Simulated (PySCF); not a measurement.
**LiC (quartet) at other levels of theory**

Starting from one script, swap the method and compare what comes out for LiC (quartet).

Computed with PySCF 2.14.0. Level: each script names its method and basis.

## 1. The starting structure

LiC (quartet): 2 atoms, charge 0, spin multiplicity 4.

Bond lengths: Li1–C2 2.095 Å.

## 2. The base run

The input, input.py:

```python
from pyscf import gto, scf, tdscf

mol = gto.M(
    atom='Li 0 0 0; C 0 0 2.095',
    basis='pcseg-1',
    charge=0,
    spin=3,
    symmetry=True,
    verbose=4,
)
mf = scf.UHF(mol)
mf.kernel()
td = tdscf.TDA(mf)
td.nstates = 5
td.kernel()
td.analyze()
mf.dip_moment()
print('orbital energies (hartree):', [e[max(0, n-3):n+3].round(4) for e, n in zip(mf.mo_energy, mol.nelec)])
```

The run is started by

```sh
OMP_NUM_THREADS=1 python input.py
```

Log:

```text
[lines on the frontier levels of each cycle are left out]
PySCF version 2.14.0

[INPUT] verbose = 4
[INPUT] num. atoms = 2
[INPUT] num. electrons = 9
[INPUT] charge = 0
[INPUT] spin (= nelec alpha-beta = 2S) = 3
[INPUT] symmetry True subgroup None
[INPUT] Mole.unit = angstrom
[INPUT] Symbol           X                Y                Z      unit          X                Y                Z       unit  Magmom
[INPUT]  1 Li     0.000000000000   0.000000000000   0.000000000000 AA    0.000000000000   0.000000000000   0.000000000000 Bohr   0.0
[INPUT]  2 C      0.000000000000   0.000000000000   2.095000000000 AA    0.000000000000   0.000000000000   3.958976230964 Bohr   0.0

nuclear repulsion = 4.54662997449165
point group symmetry = Coov
symmetry origin: [0.         0.         2.63931749]
symmetry axis x: [1. 0. 0.]
symmetry axis y: [0. 1. 0.]
symmetry axis z: [0. 0. 1.]
num. orbitals of irrep A1 = 11
num. orbitals of irrep E1x = 5
num. orbitals of irrep E1y = 5
num. orbitals of irrep E2x = 1
num. orbitals of irrep E2y = 1
number of shells = 5
number of NR pGTOs = 42
number of NR cGTOs = 23
basis = pcseg-1
ecp = {}

******** <class 'pyscf.scf.uhf_symm.SymAdaptedUHF'> ********
method = SymAdaptedUHF
initial guess = minao
damping factor = 0
level_shift factor = 0
DIIS = <class 'pyscf.scf.diis.CDIIS'>
diis_start_cycle = 1
diis_space = 8
diis_damp = 0
SCF conv_tol = 1e-09
SCF conv_tol_grad = None
SCF max_cycles = 50
direct_scf = True
direct_scf_tol = 1e-13
number electrons alpha = 6  beta = 3
Freeze 0 electrons in irreps []
    9 free electrons in irreps A1 E1x E1y E2x E2y
Set gradient conv threshold to 3.16228e-05
init E= -44.7248305102794

cycle= 1 E= -45.1163358466612  delta_E= -0.392  |g|= 0.148  |ddm|= 0.93
cycle= 2 E= -45.1512322312058  delta_E= -0.0349  |g|= 0.076  |ddm|= 0.309
cycle= 3 E= -45.1573797773008  delta_E= -0.00615  |g|= 0.0343  |ddm|= 0.0933
cycle= 4 E= -45.1612328964519  delta_E= -0.00385  |g|= 0.0128  |ddm|= 0.108
cycle= 5 E= -45.1618734423319  delta_E= -0.000641  |g|= 0.00443  |ddm|= 0.0539
cycle= 6 E= -45.1619322395851  delta_E= -5.88e-05  |g|= 0.000951  |ddm|= 0.0191
cycle= 7 E= -45.1619348857327  delta_E= -2.65e-06  |g|= 0.000369  |ddm|= 0.00249
cycle= 8 E= -45.1619352945667  delta_E= -4.09e-07  |g|= 0.000164  |ddm|= 0.000945
cycle= 9 E= -45.1619353935363  delta_E= -9.9e-08  |g|= 3.6e-05  |ddm|= 0.000698
cycle= 10 E= -45.16193539781  delta_E= -4.27e-09  |g|= 7.5e-06  |ddm|= 0.000142
cycle= 11 E= -45.161935397942  delta_E= -1.32e-10  |g|= 2.69e-06  |ddm|= 2.19e-05
Extra cycle  E= -45.1619353979596  delta_E= -1.76e-11  |g|= 1.64e-06  |ddm|= 5.32e-06
converged SCF energy = -45.1619353979596  <S^2> = 3.7538069  2S+1 = 4.001903

******** <class 'pyscf.tdscf.uhf.TDA'> for <class 'pyscf.scf.uhf_symm.SymAdaptedUHF'> ********
nstates = 5
deg_eia_thresh = 1.000e-03
wfnsym = None
conv_tol = 1e-05
eigh lindep = 1e-12
eigh level_shift = 0
eigh max_cycle = 100

Excitation energies (eV)
[3.60700026 3.60700026 4.10227088 5.03786652 5.03786652]

** Excitation energies and oscillator strengths **
Excited State   1:  E1y      3.60700 eV    343.73 nm  f=0.0257
       6a ->    7a     -0.94086
       6a ->   10a     -0.17117
       6a ->   11a     -0.27385
Excited State   2:  E1x      3.60700 eV    343.73 nm  f=0.0257
       5a ->    7a     -0.94086
       5a ->   10a     -0.17117
       5a ->   11a     -0.27385
Excited State   3:   A1      4.10227 eV    302.23 nm  f=0.0305
       4a ->    7a      0.94367
       4a ->   10a      0.11996
       4a ->   11a      0.27261
Excited State   4:  ???      5.03787 eV    246.10 nm  f=0.0000
       5a ->    8a     -0.69903
       6a ->    9a      0.69903
Excited State   5:  E2y      5.03787 eV    246.10 nm  f=0.0000
       5a ->    9a     -0.69903
       6a ->    8a     -0.69903

** Transition electric dipole moments (AU) **
state          X           Y           Z        Dip. S.      Osc.
  1         0.0000     -0.5397      0.0000      0.2913      0.0257
  2        -0.5397      0.0000      0.0000      0.2913      0.0257
  3         0.0000      0.0000      0.5510      0.3036      0.0305
  4         0.0000      0.0000      0.0000      0.0000      0.0000
  5         0.0000      0.0000      0.0000      0.0000      0.0000

** Transition velocity dipole moments (imaginary part, AU) **
state          X           Y           Z        Dip. S.      Osc.
  1        -0.0000     -0.0735     -0.0000      0.0054      0.0272
  2        -0.0735     -0.0000     -0.0000      0.0054      0.0272
  3        -0.0000     -0.0000      0.0933      0.0087      0.0385
  4        -0.0000     -0.0000      0.0000      0.0000      0.0000
  5        -0.0000     -0.0000     -0.0000      0.0000      0.0000

** Transition magnetic dipole moments (imaginary part, AU) **
state          X           Y           Z
  1        -0.0899     -0.0000     -0.0000
  2        -0.0000      0.0899     -0.0000
  3        -0.0000     -0.0000     -0.0000
  4        -0.0000     -0.0000     -0.0000
  5        -0.0000     -0.0000      0.0000
Dipole moment(X, Y, Z, Debye):  0.00000,  0.00000, -7.47941
orbital energies (hartree): [array([-0.3239, -0.301 , -0.301 , -0.008 ,  0.0745,  0.0745]), array([-1.11176e+01, -2.48730e+00, -4.44500e-01, -6.50000e-03,
        6.41000e-02,  6.41000e-02])]
```

It took 0.53 s on 1 thread of Intel Xeon 6975P-C, shared host; peak memory 0.11 GiB.

In short: E(SCF) = -45.161935 Eh, 11 cycles, ⟨S²⟩ = 3.754, μ = 7.48 D, excitations 3.61, 3.61, 4.10, 5.04, 5.04 eV.

The bond length is a typed value, not an optimised one. The quartet is typed in the script; nothing here shows that it is the ground state.

The absorption lines that the run found.

excitation energy (eV) (relative intensity): 3.61 (100), 4.10 (59)

## 3. SCF alone

Edit 1 changes step after the SCF: tda → none.

Edit input.py of step 2 so:

```diff
@@ -1,2 +1,2 @@
-from pyscf import gto, scf, tdscf
+from pyscf import gto, scf
 
@@ -12,6 +12,2 @@
 mf.kernel()
-td = tdscf.TDA(mf)
-td.nstates = 5
-td.kernel()
-td.analyze()
 mf.dip_moment()
```

The run is started by

```sh
OMP_NUM_THREADS=1 python input.py
```

Log:

```text
[lines on the frontier levels of each cycle are left out]
PySCF version 2.14.0

[INPUT] verbose = 4
[INPUT] num. atoms = 2
[INPUT] num. electrons = 9
[INPUT] charge = 0
[INPUT] spin (= nelec alpha-beta = 2S) = 3
[INPUT] symmetry True subgroup None
[INPUT] Mole.unit = angstrom
[INPUT] Symbol           X                Y                Z      unit          X                Y                Z       unit  Magmom
[INPUT]  1 Li     0.000000000000   0.000000000000   0.000000000000 AA    0.000000000000   0.000000000000   0.000000000000 Bohr   0.0
[INPUT]  2 C      0.000000000000   0.000000000000   2.095000000000 AA    0.000000000000   0.000000000000   3.958976230964 Bohr   0.0

nuclear repulsion = 4.54662997449165
point group symmetry = Coov
symmetry origin: [0.         0.         2.63931749]
symmetry axis x: [1. 0. 0.]
symmetry axis y: [0. 1. 0.]
symmetry axis z: [0. 0. 1.]
num. orbitals of irrep A1 = 11
num. orbitals of irrep E1x = 5
num. orbitals of irrep E1y = 5
num. orbitals of irrep E2x = 1
num. orbitals of irrep E2y = 1
number of shells = 5
number of NR pGTOs = 42
number of NR cGTOs = 23
basis = pcseg-1
ecp = {}

******** <class 'pyscf.scf.uhf_symm.SymAdaptedUHF'> ********
method = SymAdaptedUHF
initial guess = minao
damping factor = 0
level_shift factor = 0
DIIS = <class 'pyscf.scf.diis.CDIIS'>
diis_start_cycle = 1
diis_space = 8
diis_damp = 0
SCF conv_tol = 1e-09
SCF conv_tol_grad = None
SCF max_cycles = 50
direct_scf = True
direct_scf_tol = 1e-13
number electrons alpha = 6  beta = 3
Freeze 0 electrons in irreps []
    9 free electrons in irreps A1 E1x E1y E2x E2y
Set gradient conv threshold to 3.16228e-05
init E= -44.7248305102794

cycle= 1 E= -45.1163358466612  delta_E= -0.392  |g|= 0.148  |ddm|= 0.93
cycle= 2 E= -45.1512322312058  delta_E= -0.0349  |g|= 0.076  |ddm|= 0.309
cycle= 3 E= -45.1573797773008  delta_E= -0.00615  |g|= 0.0343  |ddm|= 0.0933
cycle= 4 E= -45.1612328964519  delta_E= -0.00385  |g|= 0.0128  |ddm|= 0.108
cycle= 5 E= -45.1618734423319  delta_E= -0.000641  |g|= 0.00443  |ddm|= 0.0539
cycle= 6 E= -45.1619322395851  delta_E= -5.88e-05  |g|= 0.000951  |ddm|= 0.0191
cycle= 7 E= -45.1619348857327  delta_E= -2.65e-06  |g|= 0.000369  |ddm|= 0.00249
cycle= 8 E= -45.1619352945667  delta_E= -4.09e-07  |g|= 0.000164  |ddm|= 0.000945
cycle= 9 E= -45.1619353935363  delta_E= -9.9e-08  |g|= 3.6e-05  |ddm|= 0.000698
cycle= 10 E= -45.16193539781  delta_E= -4.27e-09  |g|= 7.5e-06  |ddm|= 0.000142
cycle= 11 E= -45.161935397942  delta_E= -1.32e-10  |g|= 2.69e-06  |ddm|= 2.19e-05
Extra cycle  E= -45.1619353979596  delta_E= -1.76e-11  |g|= 1.64e-06  |ddm|= 5.32e-06
converged SCF energy = -45.1619353979596  <S^2> = 3.7538069  2S+1 = 4.001903
Dipole moment(X, Y, Z, Debye):  0.00000,  0.00000, -7.47941
orbital energies (hartree): [array([-0.3239, -0.301 , -0.301 , -0.008 ,  0.0745,  0.0745]), array([-1.11176e+01, -2.48730e+00, -4.44500e-01, -6.50000e-03,
        6.41000e-02,  6.41000e-02])]
```

It took 0.39 s on 1 thread of Intel Xeon 6975P-C, shared host.

Outcome: E(SCF) = -45.161935 Eh (no change), 11 cycles, ⟨S²⟩ = 3.754, μ = 7.48 D.

## 4. Hcth407 (UKS)

Edit 2 changes functional: none (Hartree–Fock) → hcth407; SCF type: UHF → UKS; step after the SCF: tda → analyze.

The input, input.py:

```python
from pyscf import gto, dft

mol = gto.M(
    atom='Li 0 0 0; C 0 0 2.095',
    basis='pcseg-1',
    charge=0,
    spin=3,
    symmetry=True,
    verbose=4,
)
mf = dft.UKS(mol, xc='hcth407')
mf.kernel()
mf.analyze()
print('orbital energies (hartree):', [e[max(0, n-3):n+3].round(4) for e, n in zip(mf.mo_energy, mol.nelec)])
```

The run is started by

```sh
OMP_NUM_THREADS=1 python input.py
```

Log:

```text
[lines on the frontier levels of each cycle are left out]
PySCF version 2.14.0

[INPUT] verbose = 4
[INPUT] num. atoms = 2
[INPUT] num. electrons = 9
[INPUT] charge = 0
[INPUT] spin (= nelec alpha-beta = 2S) = 3
[INPUT] symmetry True subgroup None
[INPUT] Mole.unit = angstrom
[INPUT] Symbol           X                Y                Z      unit          X                Y                Z       unit  Magmom
[INPUT]  1 Li     0.000000000000   0.000000000000   0.000000000000 AA    0.000000000000   0.000000000000   0.000000000000 Bohr   0.0
[INPUT]  2 C      0.000000000000   0.000000000000   2.095000000000 AA    0.000000000000   0.000000000000   3.958976230964 Bohr   0.0

nuclear repulsion = 4.54662997449165
point group symmetry = Coov
symmetry origin: [0.         0.         2.63931749]
symmetry axis x: [1. 0. 0.]
symmetry axis y: [0. 1. 0.]
symmetry axis z: [0. 0. 1.]
num. orbitals of irrep A1 = 11
num. orbitals of irrep E1x = 5
num. orbitals of irrep E1y = 5
num. orbitals of irrep E2x = 1
num. orbitals of irrep E2y = 1
number of shells = 5
number of NR pGTOs = 42
number of NR cGTOs = 23
basis = pcseg-1
ecp = {}

******** <class 'pyscf.dft.uks_symm.SymAdaptedUKS'> ********
method = SymAdaptedUKS
initial guess = minao
damping factor = 0
level_shift factor = 0
DIIS = <class 'pyscf.scf.diis.CDIIS'>
diis_start_cycle = 1
diis_space = 8
diis_damp = 0
SCF conv_tol = 1e-09
SCF conv_tol_grad = None
SCF max_cycles = 50
direct_scf = True
direct_scf_tol = 1e-13
number electrons alpha = 6  beta = 3
XC library pyscf.dft.libxc version 7.0.0
    S. Lehtola, C. Steigemann, M. J.T. Oliveira, and M. A.L. Marques.,  SoftwareX 7, 1–5 (2018)
XC functionals = hcth407
    A. D. Boese and N. C. Handy.,  J. Chem. Phys. 114, 5497 (2001)
radial grids:
    Treutler-Ahlrichs [JCP 102, 346 (1995); DOI:10.1063/1.469408] (M4) radial grids

becke partition: Becke, JCP 88, 2547 (1988); DOI:10.1063/1.454033
pruning grids: <function nwchem_prune>
grids dens level: 3
symmetrized grids: True
atomic radii adjust function: <function treutler_atomic_radii_adjust>
small_rho_cutoff = 0
Freeze 0 electrons in irreps []
    9 free electrons in irreps A1 E1x E1y E2x E2y
Set gradient conv threshold to 3.16228e-05
tot grids = 27840
init E= -45.2977229617621

cycle= 1 E= -45.4038916541791  delta_E= -0.106  |g|= 0.0936  |ddm|= 0.946
cycle= 2 E= -45.3952336918058  delta_E= 0.00866  |g|= 0.15  |ddm|= 0.368
cycle= 3 E= -45.4155000226739  delta_E= -0.0203  |g|= 0.021  |ddm|= 0.237
cycle= 4 E= -45.4162075422447  delta_E= -0.000708  |g|= 0.00707  |ddm|= 0.0652
cycle= 5 E= -45.416269775993  delta_E= -6.22e-05  |g|= 0.00164  |ddm|= 0.0189
cycle= 6 E= -45.4162747199207  delta_E= -4.94e-06  |g|= 0.000558  |ddm|= 0.00487
cycle= 7 E= -45.4162750328767  delta_E= -3.13e-07  |g|= 0.000155  |ddm|= 0.00113
cycle= 8 E= -45.4162750660851  delta_E= -3.32e-08  |g|= 3.14e-05  |ddm|= 0.000594
cycle= 9 E= -45.4162750676323  delta_E= -1.55e-09  |g|= 8.05e-06  |ddm|= 8.43e-05
cycle= 10 E= -45.4162750677259  delta_E= -9.36e-11  |g|= 9.27e-07  |ddm|= 3.19e-05
Extra cycle  E= -45.4162750677267  delta_E= -8.38e-13  |g|= 3.91e-07  |ddm|= 3.06e-06
converged SCF energy = -45.4162750677267  <S^2> = 3.7656555  2S+1 = 4.0078201
**** SCF Summaries ****
Total Energy =                         -45.416275067726744
Nuclear Repulsion Energy =               4.546629974491648
One-electron Energy =                  -70.006252965904523
Two-electron Energy =                   20.043347923686124
Two-electron Coulomb Energy =           27.242226294456639
DFT Exchange-Correlation Energy =       -7.198878370770515
TODO: total wave-function symmetry for Coov
alpha occupancy for each irrep:     A1  E1x  E1y  E2x  E2y
                                     4    1    1    0    0
beta  occupancy for each irrep:     A1  E1x  E1y  E2x  E2y
                                     3    0    0    0    0
**** MO energy ****
alpha MO #1 (A1 #1), energy= -9.86343638765965 occ= 1
alpha MO #2 (A1 #2), energy= -1.92668750786421 occ= 1
alpha MO #3 (A1 #3), energy= -0.455130036640122 occ= 1
alpha MO #4 (A1 #4), energy= -0.161990866944931 occ= 1
alpha MO #5 (E1x #1), energy= -0.140354885379414 occ= 1
alpha MO #6 (E1y #1), energy= -0.140354885379414 occ= 1
alpha MO #7 (A1 #5), energy= -0.0683652283997402 occ= 0
alpha MO #8 (E1x #2), energy= 0.00119196213883721 occ= 0
alpha MO #9 (E1y #2), energy= 0.00119196213883721 occ= 0
alpha MO #10 (A1 #6), energy= 0.0513910918141278 occ= 0
alpha MO #11 (A1 #7), energy= 0.0949786866335378 occ= 0
alpha MO #12 (E1x #3), energy= 0.253581055715332 occ= 0
alpha MO #13 (E1y #3), energy= 0.253581055715332 occ= 0
alpha MO #14 (A1 #8), energy= 0.328085952294463 occ= 0
alpha MO #15 (E1x #4), energy= 0.474230627034383 occ= 0
alpha MO #16 (E1y #4), energy= 0.474230627034383 occ= 0
alpha MO #17 (A1 #9), energy= 0.491513634146005 occ= 0
alpha MO #18 (A1 #10), energy= 0.756929483792521 occ= 0
alpha MO #19 (E2x #1), energy= 1.64347851529101 occ= 0
alpha MO #20 (E2y #1), energy= 1.64347851529101 occ= 0
alpha MO #21 (E1x #5), energy= 1.64460349168071 occ= 0
alpha MO #22 (E1y #5), energy= 1.64460349168071 occ= 0
alpha MO #23 (A1 #11), energy= 1.73122572854898 occ= 0
beta  MO #1 (A1 #1), energy= -9.84121429950306 occ= 1
beta  MO #2 (A1 #2), energy= -1.92580097271106 occ= 1
beta  MO #3 (A1 #3), energy= -0.313750982849112 occ= 1
beta  MO #4 (A1 #4), energy= -0.0801106876620243 occ= 0
beta  MO #5 (E1x #1), energy= -0.0629520746857087 occ= 0
beta  MO #6 (E1y #1), energy= -0.0629520746857087 occ= 0
beta  MO #7 (A1 #5), energy= -0.0288701981563346 occ= 0
beta  MO #8 (E1x #2), energy= 0.0399668883004442 occ= 0
beta  MO #9 (E1y #2), energy= 0.0399668883004442 occ= 0
beta  MO #10 (A1 #6), energy= 0.0826101762102951 occ= 0
beta  MO #11 (A1 #7), energy= 0.233104130996856 occ= 0
beta  MO #12 (E1x #3), energy= 0.241090644678459 occ= 0
beta  MO #13 (E1y #3), energy= 0.241090644678459 occ= 0
beta  MO #14 (A1 #8), energy= 0.385785703881701 occ= 0
beta  MO #15 (A1 #9), energy= 0.547026559012169 occ= 0
beta  MO #16 (E1x #4), energy= 0.551193693720018 occ= 0
beta  MO #17 (E1y #4), energy= 0.551193693720018 occ= 0
beta  MO #18 (A1 #10), energy= 0.856746269407455 occ= 0
beta  MO #19 (E1x #5), energy= 1.81005346493419 occ= 0
beta  MO #20 (E1y #5), energy= 1.81005346493419 occ= 0
beta  MO #21 (E2x #1), energy= 1.81245675505557 occ= 0
beta  MO #22 (E2y #1), energy= 1.81245675505557 occ= 0
beta  MO #23 (A1 #11), energy= 1.88922307002155 occ= 0
 ** Mulliken pop alpha/beta on meta-lowdin orthogonal AOs **
 ** Mulliken pop       alpha | beta **
pop of  0 Li 1s        0.99961 | 0.99945
pop of  0 Li 2s        0.11934 | 0.10464
pop of  0 Li 3s        0.00380 | 0.00007
pop of  0 Li 2px       0.03767 | 0.00000
pop of  0 Li 2py       0.03767 | 0.00000
pop of  0 Li 2pz       0.00496 | 0.01187
pop of  0 Li 3px       0.00190 | 0.00000
pop of  0 Li 3py       0.00190 | 0.00000
pop of  0 Li 3pz       0.00944 | 0.00067
pop of  1 C 1s        0.99994 | 0.99997
pop of  1 C 2s        0.96045 | 0.86432
pop of  1 C 3s        0.00112 | 0.00479
pop of  1 C 2px       0.94280 | 0.00000
pop of  1 C 2py       0.94280 | 0.00000
pop of  1 C 2pz       0.89092 | 0.01408
pop of  1 C 3px       0.01756 | 0.00000
pop of  1 C 3py       0.01756 | 0.00000
pop of  1 C 3pz       0.01021 | 0.00002
pop of  1 C 3dxy      0.00000 | 0.00000
pop of  1 C 3dyz      0.00006 | 0.00000
pop of  1 C 3dz^2     0.00021 | 0.00012
pop of  1 C 3dxz      0.00006 | 0.00000
pop of  1 C 3dx2-y2    0.00000 | 0.00000
In total             6.00000 | 3.00000
 ** Mulliken atomic charges   ( Nelec_alpha | Nelec_beta ) **
charge of  0Li =      0.66700  (     1.21629      1.11670 )
charge of  1C =     -0.66700  (     4.78371      1.88330 )
Dipole moment(X, Y, Z, Debye):  0.00000,  0.00000, -6.77330
orbital energies (hartree): [array([-0.162 , -0.1404, -0.1404, -0.0684,  0.0012,  0.0012]), array([-9.8412, -1.9258, -0.3138, -0.0801, -0.063 , -0.063 ])]
```

It took 0.9 s on 1 thread of Intel Xeon 6975P-C, shared host.

Outcome: E(SCF) = -45.416275 Eh, 10 cycles, ⟨S²⟩ = 3.766, μ = 6.77 D.

(Part 1 of 2 ends here.)
